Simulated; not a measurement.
Relaxed-ion elastic tensor of GaSb (zinc blende, F-43m) in GPa (Voigt order), the unnamed program at the PBE level (PAW); density 5.30 g/cm³, 29.99 Å³ per atom.

```tsv
	1	2	3	4	5	6
1	72.3	30.8	30.8	0.0	0.0	0.0
2	30.8	72.3	30.8	0.0	0.0	0.0
3	30.8	30.8	72.3	0.0	0.0	0.0
4	0.0	0.0	0.0	36.1	0.0	0.0
5	0.0	0.0	0.0	0.0	36.1	0.0
6	0.0	0.0	0.0	0.0	0.0	36.1
```

Is the crystal mechanically stable?

Yes: the smallest eigenvalue of C is 36.1 GPa.

Work out the Voigt, Reuss and Hill averages.

K_V = 44.6, K_R = 44.6, K_H = 44.6; G_V = 30.0, G_R = 27.8, G_H = 28.9 GPa.

Give Young's modulus, Poisson's ratio, Pugh's ratio and the universal anisotropy index.

E = 9KG/(3K + G) = 71.3 GPa; ν = 0.23; K/G = 1.54 (brittle by the Pugh limit of 1.75); A_U = 5G_V/G_R + K_V/K_R − 6 = 0.38.

Estimate the sound speeds and the Debye temperature.

v_l = √((K + 4G/3)/ρ) = 3960 m/s, v_t = √(G/ρ) = 2340 m/s, mean 2590 m/s; Θ = (h/k)(3n/4πV)^(1/3) v_m = 248 K.

Give the Zener ratio and Young's modulus along [100], [110] and [111].

A = 2C44/(C11 − C12) = 1.74; 1/E = S11 − 2(S11 − S12 − S44/2)Γ with Γ = 0, 1/4, 1/3 gives 53.9, 74.4, 85.3 GPa.

Solve the Christoffel equation for the three sound speeds along [100], [110], [111].

Eigenvalues of C_ijkl n_j n_l equal ρv². In km/s, slowest first: [100] 2.61, 2.61, 3.69; [110] 1.98, 2.61, 4.07; [111] 2.21, 2.21, 4.18.

The cell was relaxed with PBE under the symmetry of its start; phonons on a q-mesh show no instability. The measured gap is 0.84 eV (E0, Γ; static lattice; as given in arXiv:2302.06325), which this level misses. As this level gives no gap, shear constants depend on the k-mesh and smearing (Fermi–Dirac, 0.1 eV here). Spin–orbit coupling is left out wherever it is not named.

Potentials: the later of the program's two PAW sets.
